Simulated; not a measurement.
InAs (zinc blende, F-43m), PBEsol (plane waves, PAW), all energies at zero smearing, with the estimated change up to a 700 eV cutoff added, with one set of potentials and settings (totals compare only within such a set). Cell of 2 atoms (1 In, 1 As): -10338.898 eV.

```
element              reference phase  E (eV/atom)
-------  ---------------------------  -----------
In       I4/mmm, 1 atoms in the cell   -5525.4724
As         R-3m, 2 atoms in the cell   -4813.0298
```

Formation energy per atom, worked out: (-10338.898 − 1×(-5525.4724) − 1×(-4813.0298))/2 = -0.198 eV/atom (-19 kJ per mol of atoms), at 0 K, without zero-point energy or fitted corrections.

Measured, for comparison: ΔH_f (eV/atom) -0.31 [room temperature; 298 K; as given in Yubo Zhang, Daniil A. Kitchaev, Julia Yang et al., npj Computational Materials (2018), doi:10.1038/s41524-018-0065-z] against -0.20. The calculation is for a static lattice.

Symmetry was held in the PBEsol relaxation; of distortions, only those at the zone centre were tested. The references are the lowest solids computed at this level, not always the standard phases.

Potentials: the earlier of the program's two PAW sets. The files were generated under PBE; for other functionals the program regenerates the frozen cores, and for LDA and PBEsol the local potential too.
